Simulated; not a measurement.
System: cubic perovskite KTaO3. Method: PBE0 (plane waves, PAW).

Numerical settings: plane-wave cutoff 460 eV, 6×6×6 k mesh, Fermi–Dirac smearing 0.01 eV, scalar-relativistic PAW data made under PBE.

Results at a series of volumes:

```json
[
 {"V (Å³/atom)": "12.018", "E − E_lowest (meV/atom)": "23.47", "P (GPa)": "12.51"},
 {"V (Å³/atom)": "12.334", "E − E_lowest (meV/atom)": "5.38", "P (GPa)": "5.97"},
 {"V (Å³/atom)": "12.776", "E − E_lowest (meV/atom)": "0.00", "P (GPa)": "-1.82"},
 {"V (Å³/atom)": "12.966", "E − E_lowest (meV/atom)": "3.93", "P (GPa)": "-4.75"},
 {"V (Å³/atom)": "13.283", "E − E_lowest (meV/atom)": "17.72", "P (GPa)": "-9.12"}
]
```

Q: Estimate the bulk modulus from the pressures at 12.334 and 12.776 Å³/atom, and compare it with a fit to all energies.

A: B = −V dP/dV. Between V = 12.334 and 12.776 Å³/atom, dP/dV = (-1.82 − (5.97))/(12.776 − 12.334) = -17.6 GPa per Å³/atom; at the midpoint 12.555 Å³/atom this gives B ≈ 221 GPa. The third-order Birch–Murnaghan fit gives V0 = 12.665 Å³/atom, B0 = 213 GPa, B′ = 4.4, which lies 4 % below that estimate.

Measured, for comparison: bulk modulus 220 GPa (temperature not stated, no zero-point or thermal correction; as tabulated in Tinte et al. (1998), arXiv:cond-mat/9809379). Computed less measured: bulk modulus -3.2 %.

Note: the relaxation could not lower the start's symmetry, so the cell can be a saddle point above a distorted one.

Spin–orbit coupling is not included.

Static lattice: no zero-point or thermal effects.

The program is a quantum-chemistry and plane-wave code.
